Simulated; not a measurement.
# AlH₄ (doublet): PBE, BLYP, r2SCAN, B97M-V, PBE0, B3LYP, wB97M-V, B2PLYP over vertical spin and charge gaps, def2-QZVPP

Aim: run AlH₄ (doublet) with these functionals over vertical spin and charge gaps, and hold them against the top wave-function level at the same points.

Computed with an electronic-structure code, Gaussian basis. Level: def2-QZVPP, all electrons in the functionals, frozen cores in the correlation of double hybrids and RPA.

The runs, in order: PBE, BLYP, r2SCAN, B97M-V, PBE0, B3LYP, wB97M-V, B2PLYP, at charge 0, doublet; charge 0, quartet; charge 1, singlet; charge 1, triplet.

2 further runs of the same task are left out: 2 set aside as unsound or not needed.

### Step 1. The system

The geometry is a PBE0/def2-TZVP stationary point (not a proven minimum).

5 atoms, charge 0, spin multiplicity 2.

Atoms are counted from 1 here; the program's logs count them from 0.

Bond lengths: Al1–H4 1.595 Å, Al1–H5 1.595 Å, H2–H3 0.766 Å. Angles: H4–Al1–H5 120.0°.

No dispersion term is added; B97M-V, wB97M-V hold VV10 nonlocal correlation. B3LYP takes the VWN-RPA correlation.

The geometry shown and the zero of energy belong to the point charge 0, doublet. The yardstick, UCCSD(T), and other wave-function levels (R restricted, U unrestricted, valence and pair active spaces) come from earlier runs.

### Step 2. PBE, charge 0, doublet

in.yaml

```yaml
crystal:
  periodic: [false, false, false]
  atoms:
    - {symbol: Al, position_ang: [-0.059867, 0.000147, -0.132768]}
    - {symbol: H, position_ang: [0.448722, 0.001802, 1.985772]}
    - {symbol: H, position_ang: [-0.317066, -0.008906, 1.956389]}
    - {symbol: H, position_ang: [0.733301, 1.383310, -0.188797]}
    - {symbol: H, position_ang: [0.737612, -1.380129, -0.199290]}
basis:
  gaussian: {orbitals: "def2-QZVPP.json"}
magnetization: {spin_polarized: true, initial_magnetization: 1}
hamiltonian: {xc: {name: PBE}}
output: {orbitals: {seedname: orbitals}}
```

Command:

```bash
$ dft run in.yaml --threads 1 --pin off --events-out ev --progress --plain --max-ram 2393MiB
```

The log of the run:

```text
Functional definition: PBE
  name "PBE"
  cite "Perdew, Burke & Ernzerhof, Phys. Rev. Lett. 77, 3865 (1996) doi:10.1103/PhysRevLett.77.3865"
  parent pbe
  parameter kappa = 0.804
  parameter beta = 0.06672455060314922
  exchange = pbe_x(kappa = kappa, mu = beta*pi^2/3)
  correlation = pbe_c(beta = beta)
610 factors; their error is unknown
mean field evaluation 1: about -6654.5752 eV, gradient 1.3e1 eV
mean field evaluation 2: about -6655.2108 eV, gradient 9.0e0 eV
mean field evaluation 4: about -6655.9346 eV, gradient 2.5e-1 eV
mean field evaluation 8: about -6655.9308 eV, gradient 4.8e-3 eV
mean field -6655.93082742 eV, -244.6009463559 hartree, gradient 9.8e-6 eV, S^2 0.751572; 0 other end points of the search recorded, 0 dependent functions left out
reference -6655.93088363 eV, -244.6009484213 hartree; 9, 8 occupied and 181, 182 virtual orbitals, 610 factors
Total energy: -6655.93088363 eV, -244.6009484213 hartree
```

Run time: 3.1 s. Hardware: 1 thread of Arm Neoverse V1, shared host.

From the report: ⟨S²⟩ of the determinant 0.752 (pure doublet: 0.75).

### Step 3. PBE, charge 0, quartet

Edit in.yaml of step 2 so:

```diff
@@ -10,3 +10,3 @@
   gaussian: {orbitals: "def2-QZVPP.json"}
-magnetization: {spin_polarized: true, initial_magnetization: 1}
+magnetization: {spin_polarized: true, initial_magnetization: 3}
 hamiltonian: {xc: {name: PBE}}
```

Launched as before.

The log of the run, shortened:

```text
Functional definition: PBE
  name "PBE"
  cite "Perdew, Burke & Ernzerhof, Phys. Rev. Lett. 77, 3865 (1996) doi:10.1103/PhysRevLett.77.3865"
  parent pbe
[...]
610 factors; their error is unknown
[...]
mean field -6650.57946999 eV, -244.4042875973 hartree, gradient 3.8e-5 eV, S^2 3.755606; 1 other end points of the search recorded, 0 dependent functions left out
reference -6650.57953532 eV, -244.4042899983 hartree; 10, 7 occupied and 180, 183 virtual orbitals, 610 factors
Total energy: -6650.57953532 eV, -244.4042899983 hartree
```

It took 4.3 s on 1 thread of Arm Neoverse V1, shared host.

From the report: ⟨S²⟩ of the determinant 3.756 (pure quartet: 3.75).

From charge 0, doublet: +123.4 kcal/mol.

### Step 4. PBE, charge 1, singlet

Edit in.yaml of step 3 so:

```diff
@@ -10,3 +10,3 @@
   gaussian: {orbitals: "def2-QZVPP.json"}
-magnetization: {spin_polarized: true, initial_magnetization: 3}
+total_charge: 1
 hamiltonian: {xc: {name: PBE}}
```

Launched as before.

The log of the run, shortened:

```text
Functional definition: PBE
  name "PBE"
  cite "Perdew, Burke & Ernzerhof, Phys. Rev. Lett. 77, 3865 (1996) doi:10.1103/PhysRevLett.77.3865"
  parent pbe
[...]
610 factors; their error is unknown
[...]
mean field -6648.23145975 eV, -244.3179998128 hartree, gradient 1.0e-5 eV, S^2 0.000000; 0 other end points of the search recorded, 0 dependent functions left out
reference -6648.23150109 eV, -244.3180013318 hartree; 8, 8 occupied and 182, 182 virtual orbitals, 610 factors
Total energy: -6648.23150109 eV, -244.3180013318 hartree
```

Run time: 1.9 s. Hardware: 1 thread of Arm Neoverse V1, shared host.

From charge 0, doublet: +177.6 kcal/mol.

### Step 5. PBE, charge 1, triplet

Edit in.yaml of step 4 so:

```diff
@@ -11,2 +11,3 @@
 total_charge: 1
+magnetization: {spin_polarized: true, initial_magnetization: 2}
 hamiltonian: {xc: {name: PBE}}
```

The command is unchanged.

The log of the run, shortened:

```text
Functional definition: PBE
  name "PBE"
  cite "Perdew, Burke & Ernzerhof, Phys. Rev. Lett. 77, 3865 (1996) doi:10.1103/PhysRevLett.77.3865"
  parent pbe
[...]
610 factors; their error is unknown
[...]
mean field -6645.32647162 eV, -244.2112434679 hartree, gradient 2.4e-5 eV, S^2 2.009073; 0 other end points of the search recorded, 0 dependent functions left out
reference -6645.32652039 eV, -244.2112452604 hartree; 9, 7 occupied and 181, 183 virtual orbitals, 610 factors
Total energy: -6645.32652039 eV, -244.2112452604 hartree
```

Wall time 3.4 s (1 thread of Arm Neoverse V1, shared host).

From the report: ⟨S²⟩ of the determinant 2.009 (pure triplet: 2.00).

From charge 0, doublet: +244.5 kcal/mol.

### Step 6. BLYP, charge 0, doublet

Edit in.yaml of step 5 so:

```diff
@@ -10,5 +10,3 @@
   gaussian: {orbitals: "def2-QZVPP.json"}
-total_charge: 1
-magnetization: {spin_polarized: true, initial_magnetization: 2}
-hamiltonian: {xc: {name: PBE}}
-output: {orbitals: {seedname: orbitals}}
+magnetization: {spin_polarized: true, initial_magnetization: 1}
+hamiltonian: {xc: {name: BLYP}}
```

Same command.

The log of the run, shortened:

```text
Functional definition: BLYP
  name "BLYP"
  cite "Becke, Phys. Rev. A 38, 3098 (1988) doi:10.1103/PhysRevA.38.3098"
  cite "Lee, Yang & Parr, Phys. Rev. B 37, 785 (1988) doi:10.1103/PhysRevB.37.785"
[...]
610 factors; their error is unknown
[...]
mean field -6659.87444807 eV, -244.7458717414 hartree, gradient 3.6e-5 eV, S^2 0.751267; 0 other end points of the search recorded, 0 dependent functions left out
reference -6659.87477540 eV, -244.7458837705 hartree; 9, 8 occupied and 181, 182 virtual orbitals, 610 factors
Total energy: -6659.87477540 eV, -244.7458837705 hartree
```

It took 4.2 s on 1 thread of Arm Neoverse V1, shared host.

From the report: ⟨S²⟩ of the determinant 0.751 (pure doublet: 0.75).

### Step 7. BLYP, charge 0, quartet

Edit in.yaml of step 6 so:

```diff
@@ -10,3 +10,3 @@
   gaussian: {orbitals: "def2-QZVPP.json"}
-magnetization: {spin_polarized: true, initial_magnetization: 1}
+magnetization: {spin_polarized: true, initial_magnetization: 3}
 hamiltonian: {xc: {name: BLYP}}
```

The command is unchanged.

The log of the run, shortened:

```text
Functional definition: BLYP
  name "BLYP"
  cite "Becke, Phys. Rev. A 38, 3098 (1988) doi:10.1103/PhysRevA.38.3098"
  cite "Lee, Yang & Parr, Phys. Rev. B 37, 785 (1988) doi:10.1103/PhysRevB.37.785"
[...]
610 factors; their error is unknown
[...]
mean field -6654.33261301 eV, -244.5422130596 hartree, gradient 9.2e-6 eV, S^2 3.756257; 1 other end points of the search recorded, 0 dependent functions left out
reference -6654.33294149 eV, -244.5422251308 hartree; 10, 7 occupied and 180, 183 virtual orbitals, 610 factors
Total energy: -6654.33294149 eV, -244.5422251308 hartree
```

Run time: 4.5 s. Hardware: 1 thread of Arm Neoverse V1, shared host.

From the report: ⟨S²⟩ of the determinant 3.756 (pure quartet: 3.75).

From charge 0, doublet: +127.8 kcal/mol.

### Step 8. BLYP, charge 1, singlet

Edit in.yaml of step 7 so:

```diff
@@ -10,3 +10,3 @@
   gaussian: {orbitals: "def2-QZVPP.json"}
-magnetization: {spin_polarized: true, initial_magnetization: 3}
+total_charge: 1
 hamiltonian: {xc: {name: BLYP}}
```

Launched as before.

The log of the run, shortened:

```text
Functional definition: BLYP
  name "BLYP"
  cite "Becke, Phys. Rev. A 38, 3098 (1988) doi:10.1103/PhysRevA.38.3098"
  cite "Lee, Yang & Parr, Phys. Rev. B 37, 785 (1988) doi:10.1103/PhysRevB.37.785"
[...]
610 factors; their error is unknown
[...]
mean field -6652.31776514 eV, -244.4681687659 hartree, gradient 1.1e-5 eV, S^2 0.000000; 0 other end points of the search recorded, 0 dependent functions left out
reference -6652.31806303 eV, -244.4681797133 hartree; 8, 8 occupied and 182, 182 virtual orbitals, 610 factors
Total energy: -6652.31806303 eV, -244.4681797133 hartree
```

Run time: 2.3 s. Hardware: 1 thread of Arm Neoverse V1, shared host.

From charge 0, doublet: +174.3 kcal/mol.

### Step 9. BLYP, charge 1, triplet

Edit in.yaml of step 8 so:

```diff
@@ -11,2 +11,3 @@
 total_charge: 1
+magnetization: {spin_polarized: true, initial_magnetization: 2}
 hamiltonian: {xc: {name: BLYP}}
```

Same command.

The log of the run, shortened:

```text
Functional definition: BLYP
  name "BLYP"
  cite "Becke, Phys. Rev. A 38, 3098 (1988) doi:10.1103/PhysRevA.38.3098"
  cite "Lee, Yang & Parr, Phys. Rev. B 37, 785 (1988) doi:10.1103/PhysRevB.37.785"
[...]
610 factors; their error is unknown
[...]
mean field -6649.35844386 eV, -244.3594157147 hartree, gradient 3.6e-5 eV, S^2 2.008774; 0 other end points of the search recorded, 0 dependent functions left out
reference -6649.35875022 eV, -244.3594269734 hartree; 9, 7 occupied and 181, 183 virtual orbitals, 610 factors
Total energy: -6649.35875022 eV, -244.3594269734 hartree
```

Run time: 4 s. Hardware: 1 thread of Arm Neoverse V1, shared host.

From the report: ⟨S²⟩ of the determinant 2.009 (pure triplet: 2.00).

From charge 0, doublet: +242.5 kcal/mol.

### Step 10. r2SCAN, charge 0, doublet

Edit in.yaml of step 9 so:

```diff
@@ -10,4 +10,3 @@
   gaussian: {orbitals: "def2-QZVPP.json"}
-total_charge: 1
-magnetization: {spin_polarized: true, initial_magnetization: 2}
-hamiltonian: {xc: {name: BLYP}}
+magnetization: {spin_polarized: true, initial_magnetization: 1}
+hamiltonian: {xc: {name: r2SCAN}}
```

The command is unchanged.

The log of the run, shortened:

```text
Functional definition: r2SCAN
  name "r2SCAN"
  cite "Furness, Kaplan, Ning, Perdew & Sun, J. Phys. Chem. Lett. 11, 8208 (2020) doi:10.1021/acs.jpclett.0c02405"
  cite "Furness, Kaplan, Ning, Perdew & Sun, J. Phys. Chem. Lett. 11, 9248 (2020) doi:10.1021/acs.jpclett.0c03077"
  parent r2scan
[...]
610 factors; their error is unknown
[...]
mean field -6659.15188494 eV, -244.7193180361 hartree, gradient 1.8e-5 eV, S^2 0.752977; 0 other end points of the search recorded, 0 dependent functions left out
reference -6659.15190983 eV, -244.7193189511 hartree; 9, 8 occupied and 181, 182 virtual orbitals, 610 factors
Total energy: -6659.15190983 eV, -244.7193189511 hartree
```

Run time: 7 s. Hardware: 1 thread of Arm Neoverse V1, shared host.

From the report: ⟨S²⟩ of the determinant 0.753 (pure doublet: 0.75).

### Step 11. r2SCAN, charge 0, quartet

Edit in.yaml of step 10 so:

```diff
@@ -10,3 +10,3 @@
   gaussian: {orbitals: "def2-QZVPP.json"}
-magnetization: {spin_polarized: true, initial_magnetization: 1}
+magnetization: {spin_polarized: true, initial_magnetization: 3}
 hamiltonian: {xc: {name: r2SCAN}}
```

Launched as before.

The log of the run, shortened:

```text
Functional definition: r2SCAN
  name "r2SCAN"
  cite "Furness, Kaplan, Ning, Perdew & Sun, J. Phys. Chem. Lett. 11, 8208 (2020) doi:10.1021/acs.jpclett.0c02405"
  cite "Furness, Kaplan, Ning, Perdew & Sun, J. Phys. Chem. Lett. 11, 9248 (2020) doi:10.1021/acs.jpclett.0c03077"
  parent r2scan
[...]
610 factors; their error is unknown
[...]
mean field -6653.74640269 eV, -244.5206702274 hartree, gradient 4.3e-5 eV, S^2 3.762970; 2 other end points of the search recorded, 0 dependent functions left out
reference -6653.74643389 eV, -244.5206713743 hartree; 10, 7 occupied and 180, 183 virtual orbitals, 610 factors
Total energy: -6653.74643389 eV, -244.5206713743 hartree
```

Wall time 10 s (1 thread of Arm Neoverse V1, shared host).

From the report: ⟨S²⟩ of the determinant 3.763 (pure quartet: 3.75).

From charge 0, doublet: +124.7 kcal/mol.

### Step 12. r2SCAN, charge 1, singlet

Edit in.yaml of step 11 so:

```diff
@@ -10,3 +10,3 @@
   gaussian: {orbitals: "def2-QZVPP.json"}
-magnetization: {spin_polarized: true, initial_magnetization: 3}
+total_charge: 1
 hamiltonian: {xc: {name: r2SCAN}}
```

Same command.

The log of the run, shortened:

```text
Functional definition: r2SCAN
  name "r2SCAN"
  cite "Furness, Kaplan, Ning, Perdew & Sun, J. Phys. Chem. Lett. 11, 8208 (2020) doi:10.1021/acs.jpclett.0c02405"
  cite "Furness, Kaplan, Ning, Perdew & Sun, J. Phys. Chem. Lett. 11, 9248 (2020) doi:10.1021/acs.jpclett.0c03077"
  parent r2scan
[...]
610 factors; their error is unknown
[...]
mean field -6651.32540643 eV, -244.4317002559 hartree, gradient 2.1e-5 eV, S^2 0.000000; 0 other end points of the search recorded, 0 dependent functions left out
reference -6651.32541905 eV, -244.4317007197 hartree; 8, 8 occupied and 182, 182 virtual orbitals, 610 factors
Total energy: -6651.32541905 eV, -244.4317007197 hartree
```

Wall time 3.7 s (1 thread of Arm Neoverse V1, shared host).

From charge 0, doublet: +180.5 kcal/mol.

### Step 13. r2SCAN, charge 1, triplet

Edit in.yaml of step 12 so:

```diff
@@ -11,2 +11,3 @@
 total_charge: 1
+magnetization: {spin_polarized: true, initial_magnetization: 2}
 hamiltonian: {xc: {name: r2SCAN}}
```

Same command.

The log of the run, shortened:

```text
Functional definition: r2SCAN
  name "r2SCAN"
  cite "Furness, Kaplan, Ning, Perdew & Sun, J. Phys. Chem. Lett. 11, 8208 (2020) doi:10.1021/acs.jpclett.0c02405"
  cite "Furness, Kaplan, Ning, Perdew & Sun, J. Phys. Chem. Lett. 11, 9248 (2020) doi:10.1021/acs.jpclett.0c03077"
  parent r2scan
[...]
610 factors; their error is unknown
[...]
mean field -6648.49747510 eV, -244.3277756964 hartree, gradient 3.8e-5 eV, S^2 2.020750; 0 other end points of the search recorded, 0 dependent functions left out
reference -6648.49749199 eV, -244.3277763171 hartree; 9, 7 occupied and 181, 183 virtual orbitals, 610 factors
Total energy: -6648.49749199 eV, -244.3277763171 hartree
```

It took 7 s on 1 thread of Arm Neoverse V1, shared host.

From the report: ⟨S²⟩ of the determinant 2.021 (pure triplet: 2.00).

From charge 0, doublet: +245.7 kcal/mol.

(Part 1 of 3 ends here.)
